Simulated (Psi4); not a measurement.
# A workflow on O2 (oxygen)

Wanted: a geometry optimisation (triplet O2, UPBE-D3(BJ)/6-31+G*), then the energy (doublet [O2]+, UPBE-D3(BJ)/6-31+G*), then a geometry optimisation (doublet [O2]+, UPBE-D3(BJ)/6-31+G*), then a single-point energy (triplet O2, UPBE-D3(BJ)/6-31+G*) of O2. 

The calculation is run with Psi4 1.11.

**The experiment to reproduce.**

From NIST CCCBDB, for the gas: adiabatic ionisation energy 12.07 eV.

From Huber and Herzberg, Constants of Diatomic Molecules, for the gas: bond length 1.20752 Å.

How close the calculation comes is told below.

## 1. The molecule

O2: 2 atoms, total charge 0, spin state triplet. SMILES: `O=O`. The coordinates come from a PBE0-D4/def2-TZVP relaxation. The run starts from this shape.

Bond lengths: O1–O2 1.193 Å.

## 2. A geometry optimisation at UPBE-D3(BJ)/6-31+G(d) (density fitting, Cartesian functions) (run 1)

Input file o2.in:

```
memory 1600 mb

molecule {
  0 3
  O
  O 1 R2

  R2 = 1.192806
  symmetry c1
}

set reference uks

e_tot, wfn = opt("pbe-d3(bj)/6-31+G*", return_wfn=True)
```

On the command line:

```sh
$ psi4 o2.in o2.out -n 1
```

o2.out:

```text
[...]
  Running in c1 symmetry.
[...]
  Nuclear repulsion =   28.393000607709887
[...]
  Multiplicity = 3
[...]
  Nalpha       = 9
  Nbeta        = 7
[...]
    Number of basis functions: 38
[...]
   @DF-UKS iter   1:  -150.16047046869863   -2.20428e-01   6.75479e-03 ADIIS/DIIS
[...]
   @DF-UKS iter   6:  -150.18900850533581   -3.51577e-11   1.79080e-09 DIIS
[...]
   @S^2 Observed:                2.004247531E+00
[...]
    Orbital Energies [Eh]
    ---------------------
    Alpha Occupied:
       1A    -18.940154     2A    -18.940099     3A     -1.202934
       4A     -0.761839     5A     -0.499116     6A     -0.493071
       7A     -0.493071     8A     -0.257496     9A     -0.257496
    Alpha Virtual:
      10A      0.056127    11A      0.063827    12A      0.117687
      13A      0.117687    14A      0.179384    15A      0.179442
      16A      0.193274    17A      0.193274    18A      0.320112
      19A      0.941468    20A      0.983279    21A      0.983279
      22A      1.028307    23A      1.059438    24A      1.059438
      25A      1.105305    26A      1.407212    27A      1.407212
[...]
  @DF-UKS Final Energy:  -150.18900850533581
   => Energetics <=
    Nuclear Repulsion Energy =             27.5648842809226728
    One-Electron Energy =                -260.6419758630839283
    Two-Electron Energy =                  99.7165702327067436
    DFT Exchange-Correlation Energy =     -16.8282200480147957
    Empirical Dispersion Energy =          -0.0002671078664989
    VV10 Nonlocal Energy =                  0.0000000000000000
    Total Energy =                       -150.1890085053358064
  UHF NO Occupations:
  HONO-2 :    7  A 1.9992463
  HONO-1 :    8  A 1.0000000
[...]
 Multipole Moments:
 ------------------------------------------------------------------------------------
     Multipole            Electronic (a.u.)      Nuclear  (a.u.)        Total (a.u.)
 ------------------------------------------------------------------------------------
 L = 1.  Multiply by 2.5417464519 to convert [e a0] to [Debye]
 Dipole X            :         -0.0000000            0.0000000           -0.0000000
 Dipole Y            :          0.0000000            0.0000000            0.0000000
 Dipole Z            :          0.0000000            0.0000000            0.0000000
 Magnitude           :                                                    0.0000000
[...]
  -Total Gradient:
     Atom            X                  Y                   Z
    ------   -----------------  -----------------  -----------------
       1        0.000000000000    -0.000000000000     0.000170644210
       2       -0.000000000000    -0.000000000000    -0.000170644210
[...]
    Final optimized geometry and variables:
    Molecular point group: c1
    Full point group: D_inf_h
    Geometry (in Angstrom), charge = 0, multiplicity = 3:
    O
    O             1          R2
    R2        =    1.2286408003
    Psi4 run time: 0:00:06.14
[...]
```

Standard output:

```text
Optimizer: Optimization complete!
```

Run time: 7.2 s. Hardware: 1 thread of Intel Xeon 6975P-C (Granite Rapids), shared host; peak memory 0.28 GiB.

The path in brief:

```tsv
step	energy from the first frame kept (eV)	largest force (eV/Å)
0	0.0000	2.9362
1	-0.0481	0.6043
2	-0.0505	0.0717
3	-0.0505	0.0088
```

After the run. Bond lengths: O1–O2 1.229 Å.

## 3. The doublet cation: the energy at UPBE-D3(BJ)/6-31+G(d) (density fitting, Cartesian functions) (run 2)

Input file job.in:

```
memory 1600 MB

molecule molecule1 {
  1 2
  O
  O 1 1.228641
  symmetry c1
}

set reference uks

energy('pbe-d3(bj)/6-31+G*')
```

On the command line:

```sh
$ psi4 job.in job.out -n 1
```

job.out:

```text
[...]
  Running in c1 symmetry.
[...]
  Nuclear repulsion =   27.564879800429903
[...]
  Multiplicity = 2
[...]
  Nalpha       = 8
  Nbeta        = 7
[...]
    Number of basis functions: 38
[...]
   @DF-UKS iter   1:  -149.70033350726112    1.75774e-01   5.29524e-03 DIIS/ADIIS
[...]
   @DF-UKS iter   6:  -149.72016788508699   -3.43690e-08   1.52905e-07 DIIS
[...]
   @S^2 Observed:                7.512849005E-01
[...]
    Orbital Energies [Eh]
    ---------------------
    Alpha Occupied:
       1A    -19.455980     2A    -19.455926     3A     -1.660739
       4A     -1.194484     5A     -0.933266     6A     -0.927838
       7A     -0.925419     8A     -0.694205
    Alpha Virtual:
       9A     -0.686458    10A     -0.327322    11A     -0.189598
      12A     -0.116816    13A     -0.116424    14A     -0.097242
      15A     -0.047020    16A     -0.017010    17A     -0.014701
      18A      0.110642    19A      0.622653    20A      0.624485
      21A      0.625808    22A      0.685026    23A      0.718923
      24A      0.724012    25A      0.769485    26A      0.986468
[...]
  @DF-UKS Final Energy:  -149.72016788508699
   => Energetics <=
    Nuclear Repulsion Energy =             27.5648798004299032
    One-Electron Energy =                -253.2580760820601995
    Two-Electron Energy =                  92.3155091743168583
    DFT Exchange-Correlation Energy =     -16.3422136699073732
    Empirical Dispersion Energy =          -0.0002671078661860
    VV10 Nonlocal Energy =                  0.0000000000000000
    Total Energy =                       -149.7201678850869939
  UHF NO Occupations:
  HONO-2 :    6  A 1.9998578
  HONO-1 :    7  A 1.9996118
[...]
 Multipole Moments:
 ------------------------------------------------------------------------------------
     Multipole            Electronic (a.u.)      Nuclear  (a.u.)        Total (a.u.)
 ------------------------------------------------------------------------------------
 L = 1.  Multiply by 2.5417464519 to convert [e a0] to [Debye]
 Dipole X            :         -0.0000000            0.0000000           -0.0000000
 Dipole Y            :          0.0000000            0.0000000            0.0000000
 Dipole Z            :         -0.0000001            0.0000000           -0.0000001
 Magnitude           :                                                    0.0000001
[...]
```

It took 4.2 s on 1 thread of Intel Xeon 6975P-C (Granite Rapids), shared host; peak memory 0.25 GiB.

## 4. The doublet cation: a structure relaxation at UPBE-D3(BJ)/6-31+G(d) (density fitting, Cartesian functions) (run 3)

Input file o2.dat:

```
memory 1600 MB

molecule mol {
  1 2
  O      0.524858    -0.169802     0.270335
  O     -0.524858     0.169802    -0.270335
  units angstrom
  symmetry c1
}

set {
  reference uks
}

result = opt("pbe-d3bj2b/6-31+G*")
print_variables()
```

On the command line:

```sh
$ psi4 -n 1 o2.dat o2.out
```

o2.out (excerpt; [...] marks lines left out):

```text
[...]
  Running in c1 symmetry.
[...]
  Nuclear repulsion =   27.564880718088364
[...]
  Multiplicity = 2
[...]
  Nalpha       = 8
  Nbeta        = 7
[...]
    Number of basis functions: 38
[...]
   @DF-UKS iter   1:  -149.70033351957994    1.75774e-01   5.29524e-03 DIIS/ADIIS
[...]
   @DF-UKS iter   6:  -149.73378759999574   -3.03544e-11   6.29966e-10 DIIS
[...]
   @S^2 Observed:                7.511852623E-01
[...]
  @DF-UKS Final Energy:  -149.73378759999574
   => Energetics <=
    Nuclear Repulsion Energy =             29.8064322071665195
    One-Electron Energy =                -257.4136572603215427
    Two-Electron Energy =                  94.3037481419025312
    DFT Exchange-Correlation Energy =     -16.4300434380376110
    Empirical Dispersion Energy =          -0.0002672507056416
    VV10 Nonlocal Energy =                  0.0000000000000000
    Total Energy =                       -149.7337875999957362
  UHF NO Occupations:
  HONO-2 :    6  A 1.9998578
  HONO-1 :    7  A 1.9996587
[...]
 Multipole Moments:
 ------------------------------------------------------------------------------------
     Multipole            Electronic (a.u.)      Nuclear  (a.u.)        Total (a.u.)
 ------------------------------------------------------------------------------------
 L = 1.  Multiply by 2.5417464519 to convert [e a0] to [Debye]
 Dipole X            :         -0.0000000            0.0000000           -0.0000000
 Dipole Y            :         -0.0000000            0.0000000           -0.0000000
 Dipole Z            :          0.0000000            0.0000000            0.0000000
 Magnitude           :                                                    0.0000000
[...]
  -Total Gradient:
     Atom            X                  Y                   Z
    ------   -----------------  -----------------  -----------------
       1       -0.000063419826    -0.000000000000    -0.000000000000
       2        0.000063419826     0.000000000000     0.000000000000
[...]
    Final optimized geometry and variables:
    Molecular point group: c1
    Full point group: D_inf_h
    Geometry (in Angstrom), charge = 1, multiplicity = 2:
    O            0.568121357959     0.000000000000     0.000000000000
    O           -0.568121357959    -0.000000000000    -0.000000000000
  Variable Map:
  ----------------------------------------------------------------------------
  "CURRENT ENERGY"                          =>    -149.733787599996
[...]
```

The script printed:

```text
Optimizer: Optimization complete!
```

Run time: 9.3 s. Hardware: 1 thread of Intel Xeon 6975P-C (Granite Rapids), shared host; peak memory 0.28 GiB.

The path in brief:

```tsv
step	energy from the first frame kept (eV)	largest force (eV/Å)
0	0.0000	7.1058
1	-0.3597	1.4898
2	-0.3684	0.7176
3	-0.3702	0.2942
4	-0.3705	0.1297
5	-0.3706	0.0555
6	-0.3706	0.0033
```

After the run. Bond lengths: O1–O2 1.136 Å.

## 5. A single-point energy at UPBE-D3(BJ)/6-31+G(d) (density fitting, Cartesian functions) (run 4)

Input file calc.inp:

```
memory 1600 MB

molecule {
  0 3
  O
  O 1 R2

  R2 = 1.136243
  units angstrom
}

set {
  basis 6-31+G*
  reference uks
}

energy("pbe-d3bj2b")
```

On the command line:

```sh
$ psi4 calc.inp calc.out -n 1
```

calc.out:

```text
[...]
  Running in d2h symmetry.
[...]
  Nuclear repulsion =   29.806424754986391
[...]
  Multiplicity = 3
[...]
  Nalpha       = 9
  Nbeta        = 7
[...]
    Number of basis functions: 38
[...]
   @DF-UKS iter   1:  -150.14318094066181   -9.03898e-02   1.72112e-02 ADIIS/DIIS
[...]
   @DF-UKS iter   7:  -150.17482067870057   -3.82414e-10   4.36472e-08 DIIS
[...]
   @S^2 Observed:                2.003672669E+00
[...]
    Orbital Energies [Eh]
    ---------------------
    Alpha Occupied:
       1Ag   -18.931382     1B1u  -18.931213     2Ag    -1.280010
       2B1u   -0.733547     1B2u   -0.525890     1B3u   -0.525890
       3Ag    -0.508050     1B3g   -0.227445     1B2g   -0.227445
    Alpha Virtual:
       4Ag     0.064731     3B1u    0.081348     2B2u    0.114009
       2B3u    0.114009     5Ag     0.178331     2B3g    0.194810
       2B2g    0.194810     4B1u    0.292522     5B1u    0.323958
       6B1u    0.940094     3B2u    0.982231     3B3u    0.982231
       6Ag     0.994364     3B2g    1.057969     3B3g    1.057969
       7Ag     1.096610     8Ag     1.404816     1B1g    1.404817
[...]
  @DF-UKS Final Energy:  -150.17482067870057
   => Energetics <=
    Nuclear Repulsion Energy =             29.8064247549863914
    One-Electron Energy =                -264.8857010646530625
    Two-Electron Energy =                 101.8206334225438354
    DFT Exchange-Correlation Energy =     -16.9159105408724812
    Empirical Dispersion Energy =          -0.0002672507052378
    VV10 Nonlocal Energy =                  0.0000000000000000
    Total Energy =                       -150.1748206787005699
  UHF NO Occupations:
  HONO-2 :    1B3u 1.9993791
  HONO-1 :    1B3g 1.0000000
[...]
 Multipole Moments:
 ------------------------------------------------------------------------------------
     Multipole            Electronic (a.u.)      Nuclear  (a.u.)        Total (a.u.)
 ------------------------------------------------------------------------------------
 L = 1.  Multiply by 2.5417464519 to convert [e a0] to [Debye]
 Dipole X            :          0.0000000            0.0000000            0.0000000
 Dipole Y            :          0.0000000            0.0000000            0.0000000
 Dipole Z            :          0.0000000            0.0000000            0.0000000
 Magnitude           :                                                    0.0000000
[...]
```

It took 3.6 s on 1 thread of Intel Xeon 6975P-C (Granite Rapids), shared host; peak memory 0.25 GiB.

## 6. Results

| quantity | value |
| --- | --- |
| run 1, UPBE-D3(BJ)/6-31+G*: total energy at the end | -150.18901 Eh |
| run 1, UPBE-D3(BJ)/6-31+G*: dipole moment | 0.00 D |
| run 1, UPBE-D3(BJ)/6-31+G*: HOMO energy (highest over α and β) | -7.01 eV |
| run 1, UPBE-D3(BJ)/6-31+G*: LUMO energy (lowest over α and β) | -4.74 eV |
| run 1, UPBE-D3(BJ)/6-31+G*: bond length | 1.229 Å |
| run 1, UPBE-D3(BJ)/6-31+G*: dispersion energy | -0.70 kJ/mol |
| run 1, UPBE-D3(BJ)/6-31+G*: ⟨S²⟩ | 2.004 |
| doublet cation, run 2: total energy | -149.72017 Eh |
| doublet cation, run 2: HOMO energy (highest over α and β) | -18.89 eV |
| doublet cation, run 2: LUMO energy (lowest over α and β) | -18.68 eV |
| doublet cation, run 2: dispersion energy | -0.70 kJ/mol |
| doublet cation, run 2: ⟨S²⟩ | 0.751 |
| doublet cation, run 3: total energy at the end | -149.73379 Eh |
| doublet cation, run 3: HOMO energy (highest over α and β) | -18.22 eV |
| doublet cation, run 3: LUMO energy (lowest over α and β) | -18.00 eV |
| doublet cation, run 3: bond length | 1.136 Å |
| doublet cation, run 3: dispersion energy | -0.70 kJ/mol |
| doublet cation, run 3: ⟨S²⟩ | 0.751 |
| run 4, UPBE-D3(BJ)/6-31+G*: total energy | -150.17482 Eh |
| run 4, UPBE-D3(BJ)/6-31+G*: HOMO energy (highest over α and β) | -6.19 eV |
| run 4, UPBE-D3(BJ)/6-31+G*: LUMO energy (lowest over α and β) | -3.91 eV |
| adiabatic ionisation energy (to the doublet cation, no zero-point term) | 12.387 eV |

In words: The adiabatic ionisation energy (to the doublet cation, no zero-point term) is 12.39 eV (286 kcal/mol). The measured adiabatic value is 12.07 eV (NIST CCCBDB), which includes the change in zero-point energy. The optimisation (run 1, UPBE-D3(BJ)/6-31+G*) took 4 steps and changed the energy by -0.051 eV. The measured bond length is 1.208 Å (Huber and Herzberg, Constants of Diatomic Molecules); the computed value is 0.021 Å (1.7 %) too high. The optimisation (doublet cation, run 3) took 7 steps and changed the energy by -0.371 eV.
